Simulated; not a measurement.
**Property card for TiNi$_{3}$**

TiNi3:
```
CELL_PARAMETERS angstrom
      5.03308     0.00000     0.00000
     -2.51654     4.35877     0.00000
      0.00000     0.00000     8.21249
ATOMIC_POSITIONS crystal
  Ti 0.66667 0.33333 0.75000
  Ti 0.33333 0.66667 0.25000
  Ti 0.00000 0.00000 0.50000
  Ti 0.00000 0.00000 0.00000
  Ni 0.50000 0.50000 0.00000
  Ni 0.00000 0.50000 0.50000
  Ni 0.50000 0.00000 0.00000
  Ni 0.50000 0.50000 0.50000
  Ni 0.00000 0.50000 0.00000
  Ni 0.50000 0.00000 0.50000
  Ni 0.82806 0.65613 0.25000
  Ni 0.17194 0.34387 0.75000
  Ni 0.17194 0.82806 0.75000
  Ni 0.82806 0.17194 0.25000
  Ni 0.34387 0.17194 0.25000
  Ni 0.65613 0.82806 0.75000
```

Space group P6_3/mmc (No. 194); conventional cell a = 5.0331 Å, b = 5.0331 Å, c = 8.2125 Å, α = 90.00°, β = 90.00°, γ = 120.00°.

Method: PBEsol (plane waves, PAW). Structure relaxed to zero pressure with the same functional. Other levels are named where they apply.

Cell and energy:

```
Item                                                          Result
-----------------------------------------------------  -------------
Volume per atom                                             11.26 Å³
Density                                                   8.26 g/cm³
Formation energy from the elements (no fitted shifts)  -0.51 eV/atom
```

Electronic structure:

```
Property                                                                     Value
------------------------------------  --------------------------------------------
Electronic character                                             metallic (no gap)
Density of states at the Fermi level  0.18 states/eV per atom (mean over ±0.08 eV)
```

Mechanics:

```
Quantity                                                                                       Value
--------------------------------------------  ------------------------------------------------------
Elastic constants (relaxed ions, GPa)         C11 = 373, C12 = 149, C13 = 125, C33 = 403, C44 = 93.7
Mechanical stability                                          stable (all eigenvalues of C positive)
Hill bulk and shear moduli                                                           216 and 109 GPa
Young's modulus                                                                              280 GPa
Poisson's ratio                                                                                 0.28
Debye temperature from the elastic constants                                                   538 K
```

Measured values beside these (the calculation is for a static lattice, so differences also hold thermal and zero-point effects unless the basis says static lattice):

| quantity | measured | PBEsol | basis and source |
|---|---|---|---|
| ΔH_f (eV/atom) | -0.44 | -0.51 | room temperature; 298 K; as given in Amanda Wang, Ryan Kingsbury, Matthew McDermott et al., Scientific Reports (2021), doi:10.1038/s41598-021-94550-5 |

The first step of the workflow began from a Materials Project structure, measured or hypothetical; the Crystallography Open Database files this formula in space group No. 194, but the cells were not matched. Its standing as an ambient phase is unchecked. The PBEsol relaxation kept the symmetry of its start; its stability against distortions is not shown here. No spin polarisation was allowed. As this level gives no gap, shear constants depend on the k-mesh and smearing (Fermi–Dirac, 0.1 eV here). Axis ratios of metals converge slowly with the k-mesh, so a and c are less sure than the volume. The references are the lowest solids computed at this level, not always the standard phases.

Potentials: the later of the program's two PAW sets.
